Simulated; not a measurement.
We consider PtS (P4₂/mmc, No. 131), described by PBE0 (plane waves, PAW).

Run with plane-wave cutoff 500 eV, 6×6×4 k mesh (along the axes of the cell as run), gaussian smearing 0.02 eV, scalar-relativistic PAW data made under PBE.

Cell (relaxed with r²SCAN):

```
PtS
1.0
    3.49535     0.00000     0.00000
    0.00000     3.49535     0.00000
    0.00000     0.00000     6.11145
Pt S
2 2
Cartesian
  1.74768   0.00000   3.05573
  0.00000   1.74768   0.00000
  0.00000   0.00000   4.58359
  0.00000   0.00000   1.52786
```

Problem. What does this level give for the band gap?

Solution. 
- band gap: 2.49 eV (on the SCF k mesh)

Measured, for comparison: band gap 0.8 eV (room temperature, not corrected to a static lattice; as tabulated in Setten et al. (2017), arXiv:1709.07349).

Note: cell and atoms aren't relaxed at this level (pressure -0.6 GPa).

Spin–orbit coupling is not included.

The computed numbers hold no vibrational or temperature effects.

It cost around 4 core-minutes (rough) of CPU time.
